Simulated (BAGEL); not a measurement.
# B3LYP/6-31G(d) (density fitting with cc-pvqz-jkfit, spherical functions) run of C3H5Cl (SMILES C/C=C/Cl)

Aim: the energy change on altering one bond length of C3H5Cl at B3LYP/6-31G* (density fitting with cc-pvqz-jkfit, spherical functions), from 2 runs. 

Program for the calculation: BAGEL 1.2.2.

1 further run of the same task is left out (it didn't finish).

**The experiment to reproduce.**

From NIST CCCBDB, for the gas: dipole moment 1.97 D.

How close the calculation comes is told below.

## Step 1: The system as given

C3H5Cl has 9 atoms, charge 0, and is taken as a singlet. SMILES: `C/C=C/Cl`. Geometry: relaxed at PBE0-D4/def2-TZVP.

Bond lengths: C1–C2 1.489 Å, C2–C3 1.323 Å, C3–Cl4 1.723 Å, C1–H5 1.094 Å, C1–H6 1.091 Å, C1–H7 1.094 Å, C2–H8 1.086 Å, C3–H9 1.083 Å. Some angles: C1–C2–C3 123.3°, C2–C3–Cl4 123.4°, C1–C2–H8 117.8°, C3–C2–H8 118.8°, C2–C1–H5 110.9°, C2–C1–H6 111.7°, C2–C1–H7 110.9°, C2–C3–H9 123.5°, Cl4–C3–H9 113.2°, H5–C1–H6 108.2°.

## Step 2: A single-point energy at B3LYP/6-31G(d) (density fitting with cc-pvqz-jkfit, spherical functions)

input.json reads:

```json
{ "bagel": [

{
  "title": "molecule",
  "basis": "6-31gs.json",
  "df_basis": "cc-pvqz-jkfit",
  "angstrom": "true",
  "geometry": [
    { "atom": "C", "xyz": [       0.174030,       1.081720,      -0.481760 ] },
    { "atom": "C", "xyz": [       0.079560,      -0.394680,      -0.311190 ] },
    { "atom": "C", "xyz": [      -0.271700,      -0.974230,       0.824660 ] },
    { "atom": "Cl", "xyz": [      -0.380880,      -2.682470,       1.023190 ] },
    { "atom": "H", "xyz": [      -0.499480,       1.426620,      -1.272190 ] },
    { "atom": "H", "xyz": [      -0.080490,       1.611010,       0.438130 ] },
    { "atom": "H", "xyz": [       1.185800,       1.376040,      -0.776810 ] },
    { "atom": "H", "xyz": [       0.312930,      -1.019920,      -1.168380 ] },
    { "atom": "H", "xyz": [      -0.519780,      -0.424080,       1.724330 ] }
  ]
},

{ "title": "ks", "xc_func": "b3lyp" },

{ "title": "print", "file": "orbitals.molden", "orbitals": "true" }

]}
```

The basis set 6-31G* is read from a file made from the Basis Set Exchange's data (not shown).

Run with:

```
$ BAGEL_NUM_THREADS=1 BAGEL input.json > input.out
```

Standard output:

```text
* using 1 threads per process

  ===============================================================
  ===============================================================

  *** Geometry ***

  { "atom" : "C", "xyz" : [      0.328869,      2.044155,     -0.910394 ] },
  { "atom" : "C", "xyz" : [      0.150347,     -0.745837,     -0.588064 ] },
  { "atom" : "C", "xyz" : [     -0.513439,     -1.841028,      1.558382 ] },
  { "atom" : "Cl", "xyz" : [     -0.719759,     -5.069134,      1.933549 ] },
  { "atom" : "H", "xyz" : [     -0.943880,      2.695921,     -2.404091 ] },
  { "atom" : "H", "xyz" : [     -0.152104,      3.044368,      0.827946 ] },
  { "atom" : "H", "xyz" : [      2.240837,      2.600339,     -1.467958 ] },
  { "atom" : "H", "xyz" : [      0.591352,     -1.927369,     -2.207918 ] },
  { "atom" : "H", "xyz" : [     -0.982242,     -0.801395,      3.258511 ] },

  Number of auxiliary basis functions:      721

  Since a DF basis is specified, we compute 2- and 3-index integrals:
    o Being stored without compression. Storage requirement is 0.028 GB

  Number of basis functions:       70
  Number of electrons      :       40

    * METHOD: MOLECULE                             0.43

  *** Kohn-Sham DFT ***

    * Removing 16649 points whose weight is below 1.00e-10
    * Grid points: 117505

  === Nuclear Repulsion ===
   142.3315447069

       - DIIS with orbital gradients will be used.

  === KS iteration (b3lyp / 6-31gs.json) ===
      0       -508.74469917          0.15271581           0.22
      1       -308.69487617          0.24432388           0.22
      2       -458.68181141          0.14591041           0.22
      3       -541.19541408          0.16269677           0.22
      4       -548.16557265          0.14200481           0.23
      5       -546.76328776          0.15095153           0.23
      6       -546.90778876          0.15089366           0.23
      7       -556.49861054          0.16010666           0.23
      8       -501.53813739          0.14735246           0.23
      9       -565.07231569          0.11742538           0.23
     10       -569.19815109          0.09246505           0.22
     11       -576.42143419          0.04507924           0.22
     12       -577.08835151          0.02577652           0.23
     13       -577.36802071          0.01548640           0.23
     14       -577.47594277          0.00740998           0.23
     15       -577.49648591          0.00262534           0.22
     16       -577.49890130          0.00020934           0.22
     17       -577.49891899          0.00008768           0.22
     18       -577.49892134          0.00002444           0.22
     19       -577.49892152          0.00001020           0.22
     20       -577.49892156          0.00000237           0.22
     21       -577.49892156          0.00000076           0.23
     22       -577.49892156          0.00000008           0.23
     23       -577.49892156          0.00000004           0.23
     24       -577.49892156          0.00000001           0.23
    * SCF iteration converged.

    * Permanent dipole moment:
           (   -0.085207,    -0.738180,     0.214700) a.u.

    * METHOD: KS                                   6.03

    * METHOD: PRINT                                0.01

  ===============================================================
```

Wall time 6.6 s (1 thread of Arm Neoverse V2, shared host); peak memory 0.41 GiB.

## Step 3: The distorted shape

input.json reads:

```json
{ "bagel": [

{
  "title": "molecule",
  "basis": "6-31gs.json",
  "df_basis": "cc-pvqz-jkfit",
  "angstrom": true,
  "geometry": [
    { "atom": "C", "xyz": [    0.595531,    1.777162,   -1.844744 ] },
    { "atom": "C", "xyz": [    0.501061,    0.300762,   -1.674174 ] },
    { "atom": "C", "xyz": [   -0.271700,   -0.974230,    0.824660 ] },
    { "atom": "Cl", "xyz": [   -0.380880,   -2.682470,    1.023190 ] },
    { "atom": "H", "xyz": [   -0.077979,    2.122062,   -2.635174 ] },
    { "atom": "H", "xyz": [    0.341011,    2.306452,   -0.924854 ] },
    { "atom": "H", "xyz": [    1.607301,    2.071482,   -2.139794 ] },
    { "atom": "H", "xyz": [    0.734431,   -0.324478,   -2.531364 ] },
    { "atom": "H", "xyz": [   -0.519780,   -0.424080,    1.724330 ] }
  ]
},
{
  "title": "ks",
  "xc_func": "b3lyp"
},
{
  "title": "print",
  "file": "orbitals.molden",
  "orbitals": true
}

]}
```

The basis set 6-31G* is read from a file made from the Basis Set Exchange's data (not shown).

Run with:

```
$ BAGEL_NUM_THREADS=1 BAGEL input.json > input.out
```

Standard output:

```text
* using 1 threads per process

  ===============================================================
  ===============================================================

  *** Geometry ***

  { "atom" : "C", "xyz" : [      1.125390,      3.358349,     -3.486061 ] },
  { "atom" : "C", "xyz" : [      0.946868,      0.568358,     -3.163730 ] },
  { "atom" : "C", "xyz" : [     -0.513439,     -1.841028,      1.558382 ] },
  { "atom" : "Cl", "xyz" : [     -0.719759,     -5.069134,      1.933549 ] },
  { "atom" : "H", "xyz" : [     -0.147359,      4.010116,     -4.979757 ] },
  { "atom" : "H", "xyz" : [      0.644417,      4.358563,     -1.747721 ] },
  { "atom" : "H", "xyz" : [      3.037359,      3.914534,     -4.043625 ] },
  { "atom" : "H", "xyz" : [      1.387873,     -0.613175,     -4.783585 ] },
  { "atom" : "H", "xyz" : [     -0.982242,     -0.801395,      3.258511 ] },

  Number of auxiliary basis functions:      721

  Since a DF basis is specified, we compute 2- and 3-index integrals:
    o Being stored without compression. Storage requirement is 0.028 GB

  Number of basis functions:       70
  Number of electrons      :       40

    * METHOD: MOLECULE                             0.45

  *** Kohn-Sham DFT ***

    * Removing 14392 points whose weight is below 1.00e-10
    * Grid points: 119762

  === Nuclear Repulsion ===
   116.2065990733

       - DIIS with orbital gradients will be used.

  === KS iteration (b3lyp / 6-31gs.json) ===
      0       -496.27757873          0.10814025           0.26
      1       -291.53343639          0.19530591           0.25
      2       -411.08598309          0.12600198           0.25
      3       -523.47886485          0.12016444           0.25
      4       -567.74297811          0.09910020           0.25
      5       -545.84394344          0.10074630           0.26
      6       -558.15560090          0.13774564           0.24
      7       -560.16307031          0.14072350           0.24
      8       -504.73176542          0.13871156           0.25
      9       -575.91425518          0.03234117           0.25
     10       -575.42506597          0.06632812           0.24
     11       -575.61249832          0.04067624           0.24
     12       -577.15424287          0.00837824           0.25
     13       -577.17776751          0.00371496           0.25
     14       -577.18283536          0.00187227           0.25
     15       -577.18465813          0.00027636           0.25
     16       -577.18469503          0.00012061           0.25
     17       -577.18470296          0.00005282           0.25
     18       -577.18470437          0.00000672           0.25
     19       -577.18470439          0.00000333           0.26
     20       -577.18470439          0.00000107           0.26
     21       -577.18470439          0.00000057           0.26
     22       -577.18470439          0.00000013           0.24
     23       -577.18470439          0.00000003           0.23
     24       -577.18470439          0.00000001           0.24
     25       -577.18470439          0.00000001           0.25
    * SCF iteration converged.

    * Permanent dipole moment:
           (   -0.051819,    -0.548907,     0.119962) a.u.

    * METHOD: KS                                   6.86

    * METHOD: PRINT                                0.01

  ===============================================================
```

It took 7.5 s on 1 thread of Arm Neoverse V2, shared host; peak memory 0.41 GiB.

## Step 4: What came out

At B3LYP/6-31G* (density fitting with cc-pvqz-jkfit, spherical functions):

```
                                                         quantity          value
                                        first shape: total energy  -577.49892 Eh
                                       first shape: dipole moment         1.97 D
                                         first shape: HOMO energy       -6.69 eV
                                         first shape: LUMO energy        0.32 eV
                                       first shape: HOMO–LUMO gap        7.01 eV
                                    distorted shape: total energy  -577.18470 Eh
                                   distorted shape: dipole moment         1.43 D
                                     distorted shape: HOMO energy       -3.93 eV
                                     distorted shape: LUMO energy       -2.63 eV
                                   distorted shape: HOMO–LUMO gap        1.30 eV
energy change with the C2–C3 bond stretched from 1.323 to 2.910 Å       8.550 eV
```

In words: One bond (distorted shape) is far stretched, which a spin-restricted single reference describes badly; a broken-symmetry solution may lie lower. With the C2–C3 bond stretched from 1.323 to 2.910 Å the energy rises by 8.55 eV (825 kJ/mol). The first shape isn't relaxed at this level, so the change isn't measured from a minimum. A restricted reference can't describe the breaking bond well at this length. Experiment gives 1.97 D for the dipole moment (NIST CCCBDB), so the computed value is within 0.01 D.
